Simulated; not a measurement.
Question: ZrS2 (CdI2 type, P-3m1) is relaxed with LDA (plane waves, PAW). What lattice parameters of the conventional cell result?

Answer: a = 3.596 Å, c = 5.653 Å.

Question: Give the free coordinates with the occupied sites.

Answer: In one choice of origin and axes:

```
atom  site  symmetry       x       y       z
----  ----  --------  ------  ------  ------
Zr      1a      -3m.  0.0000  0.0000  0.0000
S       2d       3m.  0.3333  0.6667  0.2568
```

Question: Is it a metal or does it have a gap at this level?

Answer: A gap of 0.47 eV, indirect.

Measured, for comparison: gap (eV) 1.70 [fundamental, indirect; temperature not stated; as given in Miłosz Rybak, Tomasz Woźniak, Magdalena Birowska et al., Nanomaterials (2022), arXiv:2210.12074] against 0.47 (no spin–orbit coupling); a (Å) 3.662 [temperature not stated; as given in Torbjörn Björkman, The Journal of Chemical Physics (2014), arXiv:1406.2436] against 3.596; c (Å) 5.805 [temperature not stated; as given in Torbjörn Björkman, The Journal of Chemical Physics (2014), arXiv:1406.2436] against 5.653. The calculation is for a static lattice.

Symmetry was held in the LDA relaxation. The run is not spin-polarised. A crystal of weakly bound layers computed without a dispersion correction: the cell and the soft elastic constants depend strongly on that. Scalar-relativistic: spin–orbit coupling is off unless named, which matters more the heavier the elements.

Potentials: the later of the program's two PAW sets.
